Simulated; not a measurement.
Chalcopyrite ZnSiP2, treated with r²SCAN-D4 (plane waves, PAW).

Settings: plane-wave cutoff 560 eV, 10×10×10 k mesh, Fermi–Dirac smearing 0.01 eV, scalar-relativistic PAW data made under PBE.

Computed at the level's own relaxed cell.

Problem. Give the computed bulk modulus, pressure derivative B′ of the bulk modulus, band gap, equilibrium volume per atom and lattice parameter c.

Solution. 
- bulk modulus = 96.2 GPa
- pressure derivative B′ of the bulk modulus = 4.4
- band gap = 1.53 eV (direct)
- equilibrium volume per atom = 18.71 Å³/atom
- lattice parameter c = 10.432 Å

Measured, for comparison: band gap 2.1 eV (temperature not stated, not corrected to a static lattice, single crystal, optical, our sources range from 2.07 to 2.30; as tabulated in Martinez et al. (2015), arXiv:1506.05371); lattice parameter c 10.450 Å (293 K, not corrected to a static lattice; as tabulated in Martinez et al. (2015), arXiv:1506.05371). Computed (rounded) less measured: band gap -0.57 eV (-0.54 eV to -0.77 eV over the range), lattice parameter c -0.2 %.

Note: the bulk modulus comes from volumes at which shape and atoms were relaxed.

The computed numbers hold no vibrational or temperature effects.

The result took about 19 core-minutes (a rough figure).

The program is an electronic-structure code.
